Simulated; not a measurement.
Work function of relaxed, unreconstructed slabs of fcc Al (eV), each level at its own lattice constant:

```tsv
face	atoms in the slab	LDA	PBE	PBEsol	r²SCAN
(100)	6 (LDA and r²SCAN: 8)	4.39	4.23	4.29	?
(110)	12	4.19	4.04	4.08	4.07
(111)	6	4.19	4.04	4.09	4.07
(211)	24	4.31	4.16	4.21	4.23
```

**Question.** Estimate the withheld value from the difference of r²SCAN and PBE on the other faces.

**Answer.** Differences: (110) 0.03, (111) 0.03, (211) 0.07; mean 0.04. For the (100) face: 4.23 + (0.04) = 4.27 eV. The run gives 4.31 eV. On this face the r²SCAN slab has 8 layers and the PBE slab 6, so part of the gap between estimate and run may come from slab thickness rather than the functional.

Measured: (100) 4.31 eV (measured, temperature not stated, our sources range from 4.31 to 4.42; as tabulated in Tran et al. (2019), arXiv:1902.07811); (110) 4.23 ± 0.1 eV (measured, temperature not stated, our sources range from 4.06 to 4.23; as tabulated in Patra et al. (2017), arXiv:1702.08515); (111) 4.32 eV (measured, temperature not stated, our sources range from 4.23 to 4.32; as tabulated in Tran et al. (2019), arXiv:1902.07811).

The program's density-functional and Hartree–Fock values are scalar-relativistic unless marked +SOC, with PAW data made under PBE.

The program is a first-principles code.
